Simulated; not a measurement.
# P2H (doublet): PBE, BLYP, r2SCAN, B97M-V, PBE0, B3LYP, wB97M-V, B2PLYP over vertical spin and charge gaps, def2-QZVPP

How well do these functionals follow the top wave-function level for P2H (doublet) over vertical spin and charge gaps?

The runs use an electronic-structure code, Gaussian basis; def2-QZVPP, all electrons in the functionals, frozen cores in the correlation of double hybrids and RPA.

Plan: PBE, BLYP, r2SCAN, B97M-V, PBE0, B3LYP, wB97M-V, B2PLYP, at charge 0, doublet; charge 0, quartet; charge 1, singlet; charge 1, triplet.

2 further runs of the same task are left out: 2 set aside as unsound or not needed.

**1. The geometry**

The geometry is a PBE0/def2-TZVP stationary point (not a proven minimum).

3 atoms, charge 0, spin multiplicity 2.

Atoms are counted from 1 here; the program's logs count them from 0.

Bond lengths: P1–P2 1.991 Å, P1–H3 1.433 Å. Angles: P2–P1–H3 97.2°.

Geometry (Å):

```
P     0.0000   -0.0767    0.9739
P     0.0000    0.0334   -1.0140
H     0.0000    1.3332    1.2319
```

No dispersion term is added; B97M-V, wB97M-V hold VV10 nonlocal correlation. B3LYP takes the VWN-RPA correlation.

The geometry shown and the zero of energy belong to the point charge 0, doublet. The yardstick, UCCSD(T), and other wave-function levels (R restricted, U unrestricted, valence and pair active spaces) come from earlier runs.

**2. PBE, charge 0, doublet**

Contents of in.yaml:

```yaml
crystal:
  periodic: [false, false, false]
  atoms:
    - {symbol: P, position_ang: [0.000000, -0.076741, 0.973875]}
    - {symbol: P, position_ang: [0.000000, 0.033358, -1.013963]}
    - {symbol: H, position_ang: [0.000000, 1.333150, 1.231888]}
basis:
  gaussian: {orbitals: "def2-QZVPP.json"}
magnetization: {spin_polarized: true, initial_magnetization: 1}
hamiltonian: {xc: {name: PBE}}
output: {orbitals: {seedname: orbitals}}
```

Command:

```sh
dft run in.yaml --threads 1 --pin off --events-out ev --progress --plain --max-ram 2393MiB
```

What it wrote, shortened:

```text
Functional definition: PBE
  name "PBE"
  cite "Perdew, Burke & Ernzerhof, Phys. Rev. Lett. 77, 3865 (1996) doi:10.1103/PhysRevLett.77.3865"
  parent pbe
[...]
750 factors; their error is unknown
[...]
mean field -18585.01011346 eV, -682.9865242975 hartree, gradient 1.6e-5 eV, S^2 0.760640; 3 other end points of the search recorded, 0 dependent functions left out
reference -18585.01014535 eV, -682.9865254694 hartree; 16, 15 occupied and 154, 155 virtual orbitals, 750 factors
Total energy: -18585.01014535 eV, -682.9865254694 hartree
```

Run time: 6 s. Hardware: 1 thread of Arm Neoverse V2, shared host; peak memory 0.28 GiB.

From the report: ⟨S²⟩ of the determinant 0.761 (pure doublet: 0.75).

**3. PBE, charge 0, quartet**

Changes to in.yaml since step 2:

```diff
@@ -8,3 +8,3 @@
   gaussian: {orbitals: "def2-QZVPP.json"}
-magnetization: {spin_polarized: true, initial_magnetization: 1}
+magnetization: {spin_polarized: true, initial_magnetization: 3}
 hamiltonian: {xc: {name: PBE}}
```

The command is unchanged.

What it wrote, shortened:

```text
Functional definition: PBE
  name "PBE"
  cite "Perdew, Burke & Ernzerhof, Phys. Rev. Lett. 77, 3865 (1996) doi:10.1103/PhysRevLett.77.3865"
  parent pbe
[...]
750 factors; their error is unknown
[...]
mean field -18582.68461034 eV, -682.9010636339 hartree, gradient 6.3e-6 eV, S^2 3.760834; 4 other end points of the search recorded, 0 dependent functions left out
reference -18582.68464532 eV, -682.9010649193 hartree; 17, 14 occupied and 153, 156 virtual orbitals, 750 factors
Total energy: -18582.68464532 eV, -682.9010649193 hartree
```

Wall time 7 s (1 thread of Arm Neoverse V2, shared host); peak memory 0.28 GiB.

From the report: ⟨S²⟩ of the determinant 3.761 (pure quartet: 3.75).

From charge 0, doublet: +224.4 kJ/mol.

**4. PBE, charge 1, singlet**

Changes to in.yaml since step 3:

```diff
@@ -8,3 +8,4 @@
   gaussian: {orbitals: "def2-QZVPP.json"}
-magnetization: {spin_polarized: true, initial_magnetization: 3}
+total_charge: 1
+magnetization: {spin_polarized: true, initial_magnetization: 0}
 hamiltonian: {xc: {name: PBE}}
```

Launched as before.

What it wrote, shortened:

```text
Functional definition: PBE
  name "PBE"
  cite "Perdew, Burke & Ernzerhof, Phys. Rev. Lett. 77, 3865 (1996) doi:10.1103/PhysRevLett.77.3865"
  parent pbe
[...]
750 factors; their error is unknown
[...]
mean field -18576.24093608 eV, -682.6642629725 hartree, gradient 3.8e-5 eV, S^2 0.000000; 4 other end points of the search recorded, 0 dependent functions left out
reference -18576.24097040 eV, -682.6642642338 hartree; 15, 15 occupied and 155, 155 virtual orbitals, 750 factors
Total energy: -18576.24097040 eV, -682.6642642338 hartree
```

Wall time 6.5 s (1 thread of Arm Neoverse V2, shared host); peak memory 0.28 GiB.

From the report: ⟨S²⟩ of the determinant 0.000 (pure singlet: 0.00).

From charge 0, doublet: +846.1 kJ/mol.

**5. PBE, charge 1, triplet**

Changes to in.yaml since step 4:

```diff
@@ -9,3 +9,3 @@
 total_charge: 1
-magnetization: {spin_polarized: true, initial_magnetization: 0}
+magnetization: {spin_polarized: true, initial_magnetization: 2}
 hamiltonian: {xc: {name: PBE}}
```

Same command.

What it wrote, shortened:

```text
Functional definition: PBE
  name "PBE"
  cite "Perdew, Burke & Ernzerhof, Phys. Rev. Lett. 77, 3865 (1996) doi:10.1103/PhysRevLett.77.3865"
  parent pbe
[...]
750 factors; their error is unknown
[...]
mean field -18574.83790224 eV, -682.6127024298 hartree, gradient 7.5e-6 eV, S^2 2.012460; 13 other end points of the search recorded, 0 dependent functions left out
reference -18574.83793947 eV, -682.6127037981 hartree; 16, 14 occupied and 154, 156 virtual orbitals, 750 factors
Total energy: -18574.83793947 eV, -682.6127037981 hartree
```

It took 20 s on 1 thread of Arm Neoverse V2, shared host; peak memory 0.34 GiB.

From the report: ⟨S²⟩ of the determinant 2.012 (pure triplet: 2.00).

From charge 0, doublet: +981.5 kJ/mol.

**6. BLYP, charge 0, doublet**

Contents of in.yaml:

```yaml
crystal:
  periodic: [false, false, false]
  atoms:
    - {symbol: P, position_ang: [0.000000, -0.076741, 0.973875]}
    - {symbol: P, position_ang: [0.000000, 0.033358, -1.013963]}
    - {symbol: H, position_ang: [0.000000, 1.333150, 1.231888]}
basis:
  gaussian: {orbitals: "def2-QZVPP.json"}
magnetization: {spin_polarized: true, initial_magnetization: 1}
hamiltonian: {xc: {name: BLYP}}
```

Launched as before.

What it wrote, shortened:

```text
Functional definition: BLYP
  name "BLYP"
  cite "Becke, Phys. Rev. A 38, 3098 (1988) doi:10.1103/PhysRevA.38.3098"
  cite "Lee, Yang & Parr, Phys. Rev. B 37, 785 (1988) doi:10.1103/PhysRevB.37.785"
[...]
750 factors; their error is unknown
[...]
mean field -18593.75128299 eV, -683.3077563526 hartree, gradient 3.6e-5 eV, S^2 0.757458; 3 other end points of the search recorded, 0 dependent functions left out
reference -18593.75154474 eV, -683.3077659719 hartree; 16, 15 occupied and 154, 155 virtual orbitals, 750 factors
Total energy: -18593.75154474 eV, -683.3077659719 hartree
```

It took 6.5 s on 1 thread of Arm Neoverse V2, shared host; peak memory 0.28 GiB.

From the report: ⟨S²⟩ of the determinant 0.757 (pure doublet: 0.75).

**7. BLYP, charge 0, quartet**

Changes to in.yaml since step 6:

```diff
@@ -8,3 +8,3 @@
   gaussian: {orbitals: "def2-QZVPP.json"}
-magnetization: {spin_polarized: true, initial_magnetization: 1}
+magnetization: {spin_polarized: true, initial_magnetization: 3}
 hamiltonian: {xc: {name: BLYP}}
```

The command is unchanged.

What it wrote, shortened:

```text
Functional definition: BLYP
  name "BLYP"
  cite "Becke, Phys. Rev. A 38, 3098 (1988) doi:10.1103/PhysRevA.38.3098"
  cite "Lee, Yang & Parr, Phys. Rev. B 37, 785 (1988) doi:10.1103/PhysRevB.37.785"
[...]
750 factors; their error is unknown
[...]
mean field -18591.31932653 eV, -683.2183836011 hartree, gradient 5.1e-6 eV, S^2 3.758354; 4 other end points of the search recorded, 0 dependent functions left out
reference -18591.31959246 eV, -683.2183933739 hartree; 17, 14 occupied and 153, 156 virtual orbitals, 750 factors
Total energy: -18591.31959246 eV, -683.2183933739 hartree
```

Run time: 7 s. Hardware: 1 thread of Arm Neoverse V2, shared host; peak memory 0.28 GiB.

From the report: ⟨S²⟩ of the determinant 3.758 (pure quartet: 3.75).

From charge 0, doublet: +234.6 kJ/mol.

**8. BLYP, charge 1, singlet**

Changes to in.yaml since step 7:

```diff
@@ -8,3 +8,4 @@
   gaussian: {orbitals: "def2-QZVPP.json"}
-magnetization: {spin_polarized: true, initial_magnetization: 3}
+total_charge: 1
+magnetization: {spin_polarized: true, initial_magnetization: 0}
 hamiltonian: {xc: {name: BLYP}}
```

Same command.

What it wrote, shortened:

```text
Functional definition: BLYP
  name "BLYP"
  cite "Becke, Phys. Rev. A 38, 3098 (1988) doi:10.1103/PhysRevA.38.3098"
  cite "Lee, Yang & Parr, Phys. Rev. B 37, 785 (1988) doi:10.1103/PhysRevB.37.785"
[...]
750 factors; their error is unknown
[...]
mean field -18585.18406243 eV, -682.9929168042 hartree, gradient 2.0e-5 eV, S^2 0.000000; 5 other end points of the search recorded, 0 dependent functions left out
reference -18585.18432952 eV, -682.9929266194 hartree; 15, 15 occupied and 155, 155 virtual orbitals, 750 factors
Total energy: -18585.18432952 eV, -682.9929266194 hartree
```

Run time: 7.5 s. Hardware: 1 thread of Arm Neoverse V2, shared host; peak memory 0.28 GiB.

From the report: ⟨S²⟩ of the determinant 0.000 (pure singlet: 0.00).

From charge 0, doublet: +826.6 kJ/mol.

**9. BLYP, charge 1, triplet**

Changes to in.yaml since step 8:

```diff
@@ -9,3 +9,3 @@
 total_charge: 1
-magnetization: {spin_polarized: true, initial_magnetization: 0}
+magnetization: {spin_polarized: true, initial_magnetization: 2}
 hamiltonian: {xc: {name: BLYP}}
```

Launched as before.

What it wrote, shortened:

```text
Functional definition: BLYP
  name "BLYP"
  cite "Becke, Phys. Rev. A 38, 3098 (1988) doi:10.1103/PhysRevA.38.3098"
  cite "Lee, Yang & Parr, Phys. Rev. B 37, 785 (1988) doi:10.1103/PhysRevB.37.785"
[...]
750 factors; their error is unknown
[...]
mean field -18583.73878255 eV, -682.9398037482 hartree, gradient 5.6e-6 eV, S^2 2.007890; 13 other end points of the search recorded, 0 dependent functions left out
reference -18583.73905504 eV, -682.9398137618 hartree; 16, 14 occupied and 154, 156 virtual orbitals, 750 factors
Total energy: -18583.73905504 eV, -682.9398137618 hartree
```

Run time: 21 s. Hardware: 1 thread of Arm Neoverse V2, shared host; peak memory 0.34 GiB.

From the report: ⟨S²⟩ of the determinant 2.008 (pure triplet: 2.00).

From charge 0, doublet: +966.1 kJ/mol.

**10. r2SCAN, charge 0, doublet**

Changes to in.yaml since step 9:

```diff
@@ -8,4 +8,3 @@
   gaussian: {orbitals: "def2-QZVPP.json"}
-total_charge: 1
-magnetization: {spin_polarized: true, initial_magnetization: 2}
-hamiltonian: {xc: {name: BLYP}}
+magnetization: {spin_polarized: true, initial_magnetization: 1}
+hamiltonian: {xc: {name: r2SCAN}}
```

The command is unchanged.

What it wrote, shortened:

```text
Functional definition: r2SCAN
  name "r2SCAN"
  cite "Furness, Kaplan, Ning, Perdew & Sun, J. Phys. Chem. Lett. 11, 8208 (2020) doi:10.1021/acs.jpclett.0c02405"
  cite "Furness, Kaplan, Ning, Perdew & Sun, J. Phys. Chem. Lett. 11, 9248 (2020) doi:10.1021/acs.jpclett.0c03077"
  parent r2scan
[...]
750 factors; their error is unknown
[...]
mean field -18592.04756170 eV, -683.2451457499 hartree, gradient 2.8e-5 eV, S^2 0.771674; 2 other end points of the search recorded, 0 dependent functions left out
reference -18592.04757438 eV, -683.2451462160 hartree; 16, 15 occupied and 154, 155 virtual orbitals, 750 factors
Total energy: -18592.04757438 eV, -683.2451462160 hartree
```

It took 9 s on 1 thread of Arm Neoverse V2, shared host; peak memory 0.31 GiB.

From the report: ⟨S²⟩ of the determinant 0.772 (pure doublet: 0.75).

**11. r2SCAN, charge 0, quartet**

Changes to in.yaml since step 10:

```diff
@@ -8,3 +8,3 @@
   gaussian: {orbitals: "def2-QZVPP.json"}
-magnetization: {spin_polarized: true, initial_magnetization: 1}
+magnetization: {spin_polarized: true, initial_magnetization: 3}
 hamiltonian: {xc: {name: r2SCAN}}
```

Same command.

What it wrote, shortened:

```text
Functional definition: r2SCAN
  name "r2SCAN"
  cite "Furness, Kaplan, Ning, Perdew & Sun, J. Phys. Chem. Lett. 11, 8208 (2020) doi:10.1021/acs.jpclett.0c02405"
  cite "Furness, Kaplan, Ning, Perdew & Sun, J. Phys. Chem. Lett. 11, 9248 (2020) doi:10.1021/acs.jpclett.0c03077"
  parent r2scan
[...]
750 factors; their error is unknown
[...]
mean field -18589.91485100 eV, -683.1667700772 hartree, gradient 1.9e-5 eV, S^2 3.774347; 4 other end points of the search recorded, 0 dependent functions left out
reference -18589.91486412 eV, -683.1667705595 hartree; 17, 14 occupied and 153, 156 virtual orbitals, 750 factors
Total energy: -18589.91486412 eV, -683.1667705595 hartree
```

Wall time 16 s (1 thread of Arm Neoverse V2, shared host); peak memory 0.33 GiB.

From the report: ⟨S²⟩ of the determinant 3.774 (pure quartet: 3.75).

From charge 0, doublet: +205.8 kJ/mol.

**12. r2SCAN, charge 1, singlet**

Changes to in.yaml since step 11:

```diff
@@ -8,3 +8,4 @@
   gaussian: {orbitals: "def2-QZVPP.json"}
-magnetization: {spin_polarized: true, initial_magnetization: 3}
+total_charge: 1
+magnetization: {spin_polarized: true, initial_magnetization: 0}
 hamiltonian: {xc: {name: r2SCAN}}
```

The command is unchanged.

What it wrote, shortened:

```text
Functional definition: r2SCAN
  name "r2SCAN"
  cite "Furness, Kaplan, Ning, Perdew & Sun, J. Phys. Chem. Lett. 11, 8208 (2020) doi:10.1021/acs.jpclett.0c02405"
  cite "Furness, Kaplan, Ning, Perdew & Sun, J. Phys. Chem. Lett. 11, 9248 (2020) doi:10.1021/acs.jpclett.0c03077"
  parent r2scan
[...]
750 factors; their error is unknown
[...]
mean field -18583.06459664 eV, -682.9150278728 hartree, gradient 5.2e-6 eV, S^2 0.000000; 3 other end points of the search recorded, 0 dependent functions left out
reference -18583.06461019 eV, -682.9150283710 hartree; 15, 15 occupied and 155, 155 virtual orbitals, 750 factors
Total energy: -18583.06461019 eV, -682.9150283710 hartree
```

It took 16 s on 1 thread of Arm Neoverse V2, shared host; peak memory 0.34 GiB.

From the report: ⟨S²⟩ of the determinant 0.000 (pure singlet: 0.00).

From charge 0, doublet: +866.7 kJ/mol.

**13. r2SCAN, charge 1, triplet**

Changes to in.yaml since step 12:

```diff
@@ -9,3 +9,3 @@
 total_charge: 1
-magnetization: {spin_polarized: true, initial_magnetization: 0}
+magnetization: {spin_polarized: true, initial_magnetization: 2}
 hamiltonian: {xc: {name: r2SCAN}}
```

Same command.

What it wrote, shortened:

```text
Functional definition: r2SCAN
  name "r2SCAN"
  cite "Furness, Kaplan, Ning, Perdew & Sun, J. Phys. Chem. Lett. 11, 8208 (2020) doi:10.1021/acs.jpclett.0c02405"
  cite "Furness, Kaplan, Ning, Perdew & Sun, J. Phys. Chem. Lett. 11, 9248 (2020) doi:10.1021/acs.jpclett.0c03077"
  parent r2scan
[...]
750 factors; their error is unknown
[...]
mean field -18581.84689220 eV, -682.8702780600 hartree, gradient 5.9e-6 eV, S^2 2.030110; 13 other end points of the search recorded, 0 dependent functions left out
reference -18581.84690632 eV, -682.8702785790 hartree; 16, 14 occupied and 154, 156 virtual orbitals, 750 factors
Total energy: -18581.84690632 eV, -682.8702785790 hartree
```

It took 40 s on 1 thread of Arm Neoverse V2, shared host; peak memory 0.38 GiB.

From the report: ⟨S²⟩ of the determinant 2.030 (pure triplet: 2.00).

From charge 0, doublet: +984.2 kJ/mol.

[end of part 1 of 3]
